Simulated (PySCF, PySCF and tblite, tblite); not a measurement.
# C5H10O: conformers and averaged spectra, part 3 of 4

PySCF and tblite. Atoms count from 0. Earlier steps stand in the parts before.

## Step 15: Couplings, conformer 3: B3LYP/pcSseg-1+pcJ-1

What the job is given:

```
{"job": {"xc": "B3LYP", "basis": {"default": "pcSseg-1", "H": "pcJ-1"}, "nuclei": ["H", "F", "P", "Si", "B"], "kind": "j"}, "charge": 0, "multiplicity": 1}
O      2.232278     0.189715     0.262991
C      1.040173     0.026421    -0.469560
C      0.487494     1.412931    -0.855090
C     -0.840790     1.566254    -0.109959
C     -1.352209     0.131111    -0.004729
C     -0.085291    -0.643584     0.345064
H      2.578378    -0.685729     0.464623
H      1.241550    -0.559974    -1.387540
H      1.228950     2.184273    -0.602600
H      0.321057     1.461871    -1.942460
H     -0.663854     1.965458     0.902915
H     -1.543087     2.249735    -0.610512
H     -2.159399     0.000423     0.732030
H     -1.746921    -0.200669    -0.981288
H     -0.164019    -1.728501     0.174303
H      0.158660    -0.486774     1.409395
```

Output:

```text
coarse grid: 12720 points
cycle   1  E = -271.5895980829  dE =  6.127e-01  |g| = 7.393e-01  |ddm| = 2.977e+00
cycle   2  E = -271.4728925812  dE =  1.167e-01  |g| = 1.083e+00  |ddm| = 1.588e+00
cycle   3  E = -271.6988706454  dE = -2.260e-01  |g| = 7.769e-02  |ddm| = 1.056e+00
cycle   4  E = -271.6996675186  dE = -7.969e-04  |g| = 4.421e-02  |ddm| = 8.724e-02
cycle   5  E = -271.7001072180  dE = -4.397e-04  |g| = 7.398e-03  |ddm| = 4.166e-02
cycle   6  E = -271.7001184732  dE = -1.126e-05  |g| = 1.601e-03  |ddm| = 8.039e-03
cycle   7  E = -271.7001190183  dE = -5.452e-07  |g| = 4.209e-04  |ddm| = 1.535e-03
final grid: 120968 points
cycle   8  E = -271.7607755464  dE = -5.047e-05  |g| = 5.387e-03  |ddm| = 2.713e-02
cycle   9  E = -271.7607692868  dE =  6.260e-06  |g| = 7.431e-03  |ddm| = 1.056e-02
cycle  10  E = -271.7607827718  dE = -1.349e-05  |g| = 5.697e-04  |ddm| = 6.303e-03
cycle  11  E = -271.7607828151  dE = -4.330e-08  |g| = 3.202e-04  |ddm| = 6.852e-04
cycle  12  E = -271.7607828320  dE = -1.692e-08  |g| = 5.483e-05  |ddm| = 2.608e-04
cycle  13  E = -271.7607828326  dE = -5.521e-10  |g| = 5.736e-06  |ddm| = 5.170e-05
converged SCF energy = -271.7607828326

Indirect spin-spin couplings (Hz)
  i      j    bonds     total        FC       PSO       DSO        SD
  6 H    7 H    3      1.858     1.991     0.383    -0.516         -
  6 H    8 H    4      0.530     0.902     2.391    -2.763         -
  6 H    9 H    4      1.027     1.369     1.949    -2.291         -
  6 H   10 H    5     -0.279    -0.026     1.150    -1.403         -
  6 H   12 H    5     -0.245    -0.036     1.097    -1.306         -
  6 H   13 H    5     -0.204     0.012     1.156    -1.371         -
  6 H   14 H    4     -0.212    -0.200    -0.352     0.339         -
  6 H   15 H    4     -0.504    -0.446    -0.530     0.472         -
  7 H    8 H    3      1.754     2.035     1.407    -1.688         -
  7 H    9 H    3     11.198    11.079    -0.787     0.905         -
  7 H   10 H    4     -0.821    -0.507     1.636    -1.950         -
  7 H   12 H    4     -1.019    -0.763     1.492    -1.748         -
  7 H   13 H    4     -0.175    -0.181    -0.329     0.335         -
  7 H   14 H    3      8.014     7.970    -0.390     0.434         -
  7 H   15 H    3      6.881     7.254     1.994    -2.366         -
  8 H    9 H    2    -15.630   -15.638     1.926    -1.919         -
  8 H   10 H    3      9.951     9.936    -0.252     0.267         -
  8 H   11 H    3      0.411     0.621     0.972    -1.183         -
  8 H   12 H    4      1.912     2.161     1.557    -1.806         -
  8 H   13 H    4     -0.723    -0.446     1.549    -1.826         -
  8 H   14 H    4     -0.822    -0.515     1.701    -2.008         -
  9 H   10 H    3     13.592    13.973     2.150    -2.532         -
  9 H   11 H    3      8.843     8.852    -0.140     0.131         -
  9 H   12 H    4     -0.686    -0.414     1.495    -1.767         -
  9 H   13 H    4     -0.176    -0.217    -0.629     0.671         -
  9 H   14 H    4     -0.225     0.003     1.055    -1.283         -
  9 H   15 H    4     -0.811    -0.503     1.688    -1.996         -
 10 H   11 H    2    -13.623   -13.595     2.016    -2.044         -
 10 H   12 H    3      6.026     6.077     0.061    -0.111         -
 10 H   13 H    3     14.461    14.871     2.273    -2.683         -
 10 H   14 H    4     -0.558    -0.282     1.485    -1.761         -
 11 H   12 H    3      0.626     0.815     0.764    -0.953         -
 11 H   13 H    3      6.207     6.267     0.095    -0.155         -
 11 H   14 H    4      1.416     1.669     1.617    -1.869         -
 11 H   15 H    4     -0.667    -0.404     1.454    -1.717         -
 12 H   13 H    2    -13.666   -13.639     2.023    -2.050         -
 12 H   14 H    3      0.463     0.644     0.768    -0.950         -
 12 H   15 H    3      7.453     7.483    -0.035     0.005         -
 13 H   14 H    3      6.955     7.001     0.035    -0.081         -
 13 H   15 H    3     15.204    15.593     2.224    -2.613         -
 14 H   15 H    2    -13.258   -13.275     1.918    -1.901         -
```

Run time: 25 s. Hardware: 1 thread of Arm Neoverse V1, shared host; peak memory 0.96 GiB.

This run: HOMO -7.26 eV, LUMO 0.91 eV; dipole 1.53 D.

## Step 16: Averages: properties at WP04/pcSseg-1 in chloroform

What the job is given:

```
{"job": {"study": "conf", "smiles": "OC1CCCC1", "search": {"seed": 6023, "n_embed": 90, "ff_keep": 18, "window": 3.0, "nmax": 8, "temps": [150, 200, 250, 298.15, 400], "t_ref": 298.15, "order": 0.0005, "geom": true}, "level": {"nmr": {"xc": "WP04", "basis": "pcSseg-1", "solvent": "chloroform"}, "sp": {"xc": "PBE0", "basis": "def2-TZVP", "solvent": "chloroform"}, "j": {"xc": "B3LYP", "basis": {"default": "pcSseg-1", "H": "pcJ-1"}, "nuclei": ["H", "F", "P", "Si", "B"], "top": 4}}, "kind": "conf"}, "charge": 0, "multiplicity": 1}
O      1.661961    -0.682471     0.917387
C      0.960880    -0.533382    -0.299349
C      0.577180     0.927958    -0.541030
C     -0.601707     1.126033     0.405873
C     -1.421919    -0.151379     0.198726
C     -0.387379    -1.247973    -0.137643
H      2.472090    -0.165998     0.856809
H      1.549836    -0.952714    -1.137394
H      1.418581     1.619756    -0.371367
H      0.254626     1.055529    -1.588827
H     -0.223298     1.167225     1.439381
H     -1.172885     2.047485     0.218088
H     -2.040904    -0.403181     1.072292
H     -2.113516    -0.013502    -0.648143
H     -0.657130    -1.788204    -1.057248
H     -0.284013    -1.996240     0.661038
```

Output:

```text
conformer  sym    E(xTB)   E(DFT)   G(298.15 K)  weight  dipole/D
    1     C1      0.000    0.558    0.707   0.1887    2.066
    2     C1      1.515    0.000    0.000   0.6220    1.812
    3     C1      1.152    0.731    0.705   0.1893    1.825

mean shielding (ppm) by class
class atoms           150 K      200 K      250 K   298.15 K      400 K
  0 O  0            263.043    262.327    261.792    261.415    260.897
  1 C  1             94.218     94.239     94.255     94.266     94.284
  2 C  2,5          133.403    133.317     133.25    133.202    133.132
  3 C  3,4          143.629    143.524    143.441     143.38     143.29
  4 H  6             30.995     30.941     30.901     30.871      30.83
  5 H  7             27.521     27.532     27.539     27.544     27.551
  6 H  8,15          30.069      30.07     30.072     30.073     30.075
  7 H  9,14          30.041     30.015     29.995     29.981     29.961
  8 H  10,12         29.878     29.894     29.907     29.916     29.928
  9 H  11,13         30.183     30.183     30.182     30.182     30.182
```

The search (ETKDG and KDG, MMFF94s, GFN2-xTB) embedded 90 structures, kept 5 distinct ones after the force field and 3 after xTB; 3 were carried on (window 3.0 kcal/mol at the search's own energies). Energies: PBE0/def2-TZVP in chloroform with D3(BJ).

Conformer by conformer (298 K):

| no. | group | mirror pair | ΔE xTB | ΔE DFT | ΔG | weight (%) | μ (D) | H6–O0–C1–C2 (°) | A, B, C (GHz) |
| --- | --- | --- | --- | --- | --- | --- | --- | --- | --- |
| 1 | C1 | yes | 0.00 | 0.56 | 0.71 | 18.9 | 2.07 | 59 | 5.39, 3.43, 2.71 |
| 2 | C1 | yes | 1.51 | 0.00 | 0.00 | 62.2 | 1.81 | -62 | 5.32, 3.52, 2.78 |
| 3 | C1 | yes | 1.15 | 0.73 | 0.70 | 18.9 | 1.82 | -178 | 6.07, 3.18, 2.42 |

Energies in kcal/mol. ΔG holds xTB vibrations and rotation, symmetry numbers and mirror pairs.

Weights (%) by temperature:

| no. | 150 K | 200 K | 250 K | 298 K | 400 K |
| --- | --- | --- | --- | --- | --- |
| 2 | 84.3 | 74.7 | 67.4 | 62.2 | 54.9 |
| 3 | 7.5 | 12.3 | 16.1 | 18.9 | 23.0 |
| 1 | 8.2 | 13.0 | 16.5 | 18.9 | 22.1 |

How the weights hang on the way they are made:

| scheme | 2 | 3 | 1 | mean μ (D) |
| --- | --- | --- | --- | --- |
| DFT free energy | 62 | 19 | 19 | 1.86 |
| DFT energy, symmetry counted | 59 | 17 | 23 | 1.87 |
| DFT energy alone | 59 | 17 | 23 | 1.87 |
| xTB energy, symmetry counted | 6 | 12 | 82 | 2.02 |
| xTB free energy | 8 | 15 | 77 | 2.01 |
| lowest conformer only | 100 | 0 | 0 | 1.81 |
| equal weights | 33 | 33 | 33 | 1.90 |
| conformers found from three starts alone | 77 | 23 | 0 | 1.81 |

Shifts against references run at the same level (17O H2O 324.9, 13C TMS 173.1, 1H TMS 31.55 ppm of shielding), by class of atoms, at 298 K:

| atoms | environment | no. 2 | no. 3 | no. 1 | average | measured |
| --- | --- | --- | --- | --- | --- | --- |
| C1 | sp3 CH bonded to O | 78.9 | 78.5 | 78.9 | 78.9 | 73.7 |
| C2, C5 | sp3 CH2 in a ring | 39.6 | 40.9 | 40.0 | 39.9 | 35.4 |
| C3, C4 | sp3 CH2 in a ring | 29.3 | 31.7 | 29.1 | 29.7 | 23.4 |
| H7 | hydrogen on an sp3 CH bonded to O | 4.04 | 4.09 | 3.78 | 4.00 | – |
| H10, H12 | hydrogen on an sp3 CH2 in a ring | 1.70 | 1.56 | 1.49 | 1.63 | – |
| H9, H14 | hydrogen on an sp3 CH2 in a ring | 1.47 | 1.83 | 1.63 | 1.57 | – |
| H8, H15 | hydrogen on an sp3 CH2 in a ring | 1.48 | 1.43 | 1.49 | 1.47 | – |
| H11, H13 | hydrogen on an sp3 CH2 in a ring | 1.36 | 1.33 | 1.41 | 1.37 | – |
| H6 | hydrogen on an alcohol oxygen | 0.47 | 1.02 | 1.03 | 0.68 | – |
| O0 | alcohol oxygen | 60.6 | 64.1 | 72.1 | 63.5 | – |

Measured: solution, not stated per compound (mostly CDCl3 or CCl4); Pretsch, Buehlmann, Badertscher, Structure Determination of Organic Compounds, 4th ed. (2009).

Couplings (Hz, B3LYP/pcSseg-1+pcJ-1; one pair named for each class), from conformers that hold 100 % of the weight:

| pair | bonds | no. 2 | no. 3 | no. 1 | average |
| --- | --- | --- | --- | --- | --- |
| H8–H9 | 2 | -15.0 | -14.4 | -15.7 | -15.0 |
| H10–H11 | 2 | -13.7 | -13.6 | -14.7 | -13.9 |
| H9–H11 | 3 | 10.2 | 7.9 | 10.4 | 9.8 |
| H8–H10 | 3 | 8.7 | 8.7 | 8.6 | 8.7 |
| H9–H10 | 3 | 9.0 | 7.0 | 9.1 | 8.6 |
| H10–H12 | 3 | 9.1 | 6.0 | 8.4 | 8.4 |
| H11–H13 | 3 | 8.1 | 6.2 | 8.1 | 7.7 |
| H10–H13 | 3 | 7.0 | 7.5 | 7.2 | 7.1 |
| H7–H9 | 3 | 5.3 | 9.6 | 6.7 | 6.4 |
| H8–H11 | 3 | 4.2 | 7.8 | 4.7 | 5.0 |
| H8–H15 | 4 | 2.0 | 0.0 | 1.7 | 1.6 |
| H8–H13 | 4 | -0.9 | -0.7 | -0.9 | -0.9 |
| H7–H10 | 4 | -0.9 | -0.9 | -0.9 | -0.9 |
| H9–H12 | 4 | -0.7 | -0.6 | -0.7 | -0.7 |
| H8–H12 | 4 | 0.4 | 1.0 | 0.5 | 0.5 |

Effective distances for nuclear Overhauser effects, ⟨r⁻⁶⟩^(−1/6) over all pairs of two classes (Å): H10···H11 1.97; H8···H9 1.99; H6···H7 2.38; H7···H9 2.39; H9···H11 2.62; H6···H8 2.66; H8···H10 2.68; H7···H8 2.76.

## Step 17: Shieldings, conformer 1: B3LYP/pcSseg-1

What the job is given:

```
{"job": {"xc": "B3LYP", "basis": "pcSseg-1", "kind": "nmr", "pop": false}, "charge": 0, "multiplicity": 1}
O     -1.766023     1.105786    -0.504459
C     -0.867507     0.681608     0.495136
C      0.584439     1.134451     0.216419
C      1.346096    -0.115673    -0.275988
C      0.264733    -1.176576    -0.508803
C     -0.771177    -0.845124     0.561922
H     -1.464759     0.744886    -1.345710
H     -1.259393     1.111239     1.428941
H      0.558019     1.941903    -0.531550
H      1.051244     1.560910     1.116799
H      1.959241     0.075916    -1.169792
H      2.036635    -0.469987     0.507002
H     -0.180492    -1.063971    -1.514571
H      0.645698    -2.207188    -0.454436
H     -0.390120    -1.152578     1.550663
H     -1.754234    -1.316655     0.417016
```

Output:

```text
coarse grid: 12720 points
cycle   1  E = -271.5786192618  dE =  6.224e-01  |g| = 7.252e-01  |ddm| = 3.410e+00
cycle   2  E = -271.4753233359  dE =  1.033e-01  |g| = 1.047e+00  |ddm| = 1.489e+00
cycle   3  E = -271.6826515568  dE = -2.073e-01  |g| = 8.911e-02  |ddm| = 9.887e-01
cycle   4  E = -271.6838783611  dE = -1.227e-03  |g| = 4.207e-02  |ddm| = 9.643e-02
cycle   5  E = -271.6842746231  dE = -3.963e-04  |g| = 8.787e-03  |ddm| = 4.116e-02
cycle   6  E = -271.6842906943  dE = -1.607e-05  |g| = 1.593e-03  |ddm| = 9.585e-03
cycle   7  E = -271.6842912459  dE = -5.515e-07  |g| = 4.386e-04  |ddm| = 1.800e-03
final grid: 120968 points
cycle   8  E = -271.7444256645  dE = -3.832e-05  |g| = 6.051e-03  |ddm| = 2.319e-02
cycle   9  E = -271.7444170998  dE =  8.565e-06  |g| = 8.571e-03  |ddm| = 1.193e-02
cycle  10  E = -271.7444347940  dE = -1.769e-05  |g| = 6.704e-04  |ddm| = 7.182e-03
cycle  11  E = -271.7444348605  dE = -6.650e-08  |g| = 2.907e-04  |ddm| = 7.005e-04
cycle  12  E = -271.7444348745  dE = -1.398e-08  |g| = 4.390e-05  |ddm| = 2.317e-04
cycle  13  E = -271.7444348749  dE = -3.606e-10  |g| = 8.136e-06  |ddm| = 4.920e-05
converged SCF energy = -271.7444348749

GIAO shielding tensors (ppm)
atom      isotropic    diamagn.    paramagn.     s11        s22        s33       span
  0 O      247.889     391.283    -143.394    210.683    226.747    306.238     95.555
  1 C      102.586     245.202    -142.616     80.571    100.880    126.308     45.737
  2 C      140.548     247.348    -106.800    115.049    138.034    168.561     53.512
  3 C      152.377     246.550     -94.173    127.451    161.223    168.457     41.006
  4 C      152.078     247.194     -95.116    128.509    157.098    170.628     42.118
  5 C      139.251     247.506    -108.255    119.991    141.872    155.889     35.898
  6 H       31.136      33.934      -2.798     22.555     31.912     38.941     16.387
  7 H       27.400      30.064      -2.664     23.830     26.364     32.007      8.176
  8 H       29.971      30.203      -0.232     25.947     28.466     35.500      9.554
  9 H       29.315      29.990      -0.675     24.867     27.744     35.335     10.468
 10 H       29.648      29.486       0.162     25.311     27.186     36.447     11.135
 11 H       30.127      30.067       0.060     24.993     28.245     37.142     12.149
 12 H       30.166      31.370      -1.204     26.436     28.043     36.019      9.583
 13 H       29.778      29.550       0.228     25.414     27.103     36.817     11.403
 14 H       30.169      30.943      -0.774     26.147     27.757     36.603     10.456
 15 H       29.743      30.027      -0.283     26.152     27.116     35.962      9.809
```

It took 14 s on 1 thread of Arm Neoverse V1, shared host; peak memory 0.89 GiB.

This run: HOMO -7.30 eV, LUMO 0.72 eV; dipole 1.74 D.

## Step 18: Single-point energy, conformer 1: CAM-B3LYP/def2-SVPD

The job, as its differences from that of step 17:

```diff
@@ -1,2 +1,2 @@
-{"job": {"xc": "B3LYP", "basis": "pcSseg-1", "kind": "nmr", "pop": false}, "charge": 0, "multiplicity": 1}
+{"job": {"xc": "CAM-B3LYP", "basis": "def2-SVPD", "kind": "sp"}, "charge": 0, "multiplicity": 1}
 O     -1.766023     1.105786    -0.504459
```

Output:

```text
coarse grid: 12720 points
cycle   1  E = -271.3130942371  dE =  7.916e-01  |g| = 6.086e-01  |ddm| = 5.890e+00
cycle   2  E = -271.2895121839  dE =  2.358e-02  |g| = 7.442e-01  |ddm| = 1.594e+00
cycle   3  E = -271.3891335953  dE = -9.962e-02  |g| = 6.028e-02  |ddm| = 7.325e-01
cycle   4  E = -271.3897498894  dE = -6.163e-04  |g| = 2.792e-02  |ddm| = 1.207e-01
cycle   5  E = -271.3899362011  dE = -1.863e-04  |g| = 5.801e-03  |ddm| = 5.382e-02
cycle   6  E = -271.3899442153  dE = -8.014e-06  |g| = 8.589e-04  |ddm| = 1.553e-02
final grid: 120968 points
cycle   7  E = -271.4502089939  dE = -3.880e-05  |g| = 3.733e-03  |ddm| = 1.010e-01
cycle   8  E = -271.4502091092  dE = -1.153e-07  |g| = 3.829e-03  |ddm| = 1.360e-02
cycle   9  E = -271.4502126768  dE = -3.568e-06  |g| = 2.819e-04  |ddm| = 5.661e-03
cycle  10  E = -271.4502126841  dE = -7.337e-09  |g| = 2.432e-04  |ddm| = 8.221e-04
cycle  11  E = -271.4502126949  dE = -1.080e-08  |g| = 2.190e-05  |ddm| = 2.615e-04
cycle  12  E = -271.4502126951  dE = -1.297e-10  |g| = 3.414e-06  |ddm| = 8.221e-05
converged SCF energy = -271.4502126951
```

Wall time 13 s (1 thread of Arm Neoverse V1, shared host); peak memory 0.92 GiB.

Key values: HOMO -9.15 eV, LUMO 1.16 eV; dipole 1.91 D.

## Step 19: Shieldings, conformer 2: B3LYP/pcSseg-1

What the job is given:

```
{"job": {"xc": "B3LYP", "basis": "pcSseg-1", "kind": "nmr", "pop": false}, "charge": 0, "multiplicity": 1}
O      1.661961    -0.682471     0.917387
C      0.960880    -0.533382    -0.299349
C      0.577180     0.927958    -0.541030
C     -0.601707     1.126033     0.405873
C     -1.421919    -0.151379     0.198726
C     -0.387379    -1.247973    -0.137643
H      2.472090    -0.165998     0.856809
H      1.549836    -0.952714    -1.137394
H      1.418581     1.619756    -0.371367
H      0.254626     1.055529    -1.588827
H     -0.223298     1.167225     1.439381
H     -1.172885     2.047485     0.218088
H     -2.040904    -0.403181     1.072292
H     -2.113516    -0.013502    -0.648143
H     -0.657130    -1.788204    -1.057248
H     -0.284013    -1.996240     0.661038
```

Output:

```text
coarse grid: 12720 points
cycle   1  E = -271.5767896625  dE =  6.364e-01  |g| = 7.373e-01  |ddm| = 3.414e+00
cycle   2  E = -271.4501196175  dE =  1.267e-01  |g| = 1.103e+00  |ddm| = 1.579e+00
cycle   3  E = -271.6849818370  dE = -2.349e-01  |g| = 7.892e-02  |ddm| = 1.074e+00
cycle   4  E = -271.6858626033  dE = -8.808e-04  |g| = 4.196e-02  |ddm| = 9.267e-02
cycle   5  E = -271.6862546346  dE = -3.920e-04  |g| = 8.115e-03  |ddm| = 3.957e-02
cycle   6  E = -271.6862681007  dE = -1.347e-05  |g| = 1.685e-03  |ddm| = 8.198e-03
cycle   7  E = -271.6862687030  dE = -6.023e-07  |g| = 4.076e-04  |ddm| = 1.619e-03
final grid: 120968 points
cycle   8  E = -271.7458020644  dE = -4.249e-05  |g| = 5.832e-03  |ddm| = 2.783e-02
cycle   9  E = -271.7457939909  dE =  8.074e-06  |g| = 8.294e-03  |ddm| = 1.186e-02
cycle  10  E = -271.7458105886  dE = -1.660e-05  |g| = 4.446e-04  |ddm| = 6.899e-03
cycle  11  E = -271.7458106095  dE = -2.094e-08  |g| = 3.013e-04  |ddm| = 5.506e-04
cycle  12  E = -271.7458106249  dE = -1.533e-08  |g| = 4.088e-05  |ddm| = 2.364e-04
cycle  13  E = -271.7458106252  dE = -3.125e-10  |g| = 4.944e-06  |ddm| = 4.332e-05
converged SCF energy = -271.7458106252

GIAO shielding tensors (ppm)
atom      isotropic    diamagn.    paramagn.     s11        s22        s33       span
  0 O      260.859     388.978    -128.118    184.249    242.242    356.087    171.839
  1 C      102.265     244.642    -142.378     84.541     96.751    125.502     40.961
  2 C      136.535     247.834    -111.299    117.520    138.795    153.291     35.771
  3 C      151.990     246.025     -94.034    127.516    160.257    168.197     40.681
  4 C      152.314     245.828     -93.514    126.979    161.574    168.390     41.411
  5 C      143.616     246.010    -102.394    121.632    141.339    167.876     46.244
  6 H       31.878      32.170      -0.292     22.866     28.347     44.420     21.554
  7 H       27.175      30.398      -3.223     23.020     26.394     32.112      9.092
  8 H       30.079      30.987      -0.908     26.527     27.688     36.023      9.496
  9 H       30.204      31.157      -0.953     26.493     27.639     36.480      9.987
 10 H       29.488      30.123      -0.635     25.644     27.465     35.356      9.711
 11 H       29.929      29.345       0.583     25.358     27.493     36.937     11.579
 12 H       29.570      28.935       0.635     25.152     27.174     36.382     11.230
 13 H       30.088      29.746       0.342     24.973     28.256     37.035     12.062
 14 H       29.654      29.714      -0.060     24.928     27.989     36.045     11.117
 15 H       29.671      29.215       0.456     25.496     28.177     35.341      9.845
```

Run time: 14 s. Hardware: 1 thread of Arm Neoverse V1, shared host; peak memory 0.89 GiB.

This run: HOMO -7.41 eV, LUMO 0.87 eV; dipole 1.48 D.

## Step 20: Single-point energy, conformer 2: CAM-B3LYP/def2-SVPD

The job, as its differences from that of step 19:

```diff
@@ -1,2 +1,2 @@
-{"job": {"xc": "B3LYP", "basis": "pcSseg-1", "kind": "nmr", "pop": false}, "charge": 0, "multiplicity": 1}
+{"job": {"xc": "CAM-B3LYP", "basis": "def2-SVPD", "kind": "sp"}, "charge": 0, "multiplicity": 1}
 O      1.661961    -0.682471     0.917387
```

Output:

```text
coarse grid: 12720 points
cycle   1  E = -271.3131013997  dE =  8.045e-01  |g| = 6.162e-01  |ddm| = 5.945e+00
cycle   2  E = -271.2826352574  dE =  3.047e-02  |g| = 7.705e-01  |ddm| = 1.576e+00
cycle   3  E = -271.3914166742  dE = -1.088e-01  |g| = 5.457e-02  |ddm| = 8.091e-01
cycle   4  E = -271.3918950728  dE = -4.784e-04  |g| = 2.777e-02  |ddm| = 1.174e-01
cycle   5  E = -271.3920754270  dE = -1.804e-04  |g| = 5.196e-03  |ddm| = 5.183e-02
cycle   6  E = -271.3920819731  dE = -6.546e-06  |g| = 8.842e-04  |ddm| = 1.365e-02
final grid: 120968 points
cycle   7  E = -271.4518597476  dE = -4.201e-05  |g| = 3.954e-03  |ddm| = 1.092e-01
cycle   8  E = -271.4518597804  dE = -3.282e-08  |g| = 4.116e-03  |ddm| = 1.514e-02
cycle   9  E = -271.4518638730  dE = -4.093e-06  |g| = 2.139e-04  |ddm| = 5.972e-03
cycle  10  E = -271.4518638772  dE = -4.214e-09  |g| = 2.171e-04  |ddm| = 8.195e-04
cycle  11  E = -271.4518638858  dE = -8.656e-09  |g| = 1.790e-05  |ddm| = 2.330e-04
cycle  12  E = -271.4518638859  dE = -9.663e-11  |g| = 3.965e-06  |ddm| = 7.077e-05
converged SCF energy = -271.4518638859
```

It took 13 s on 1 thread of Arm Neoverse V1, shared host; peak memory 0.93 GiB.

Key values: HOMO -9.28 eV, LUMO 1.18 eV; dipole 1.56 D.

[end of part 3 of 4]
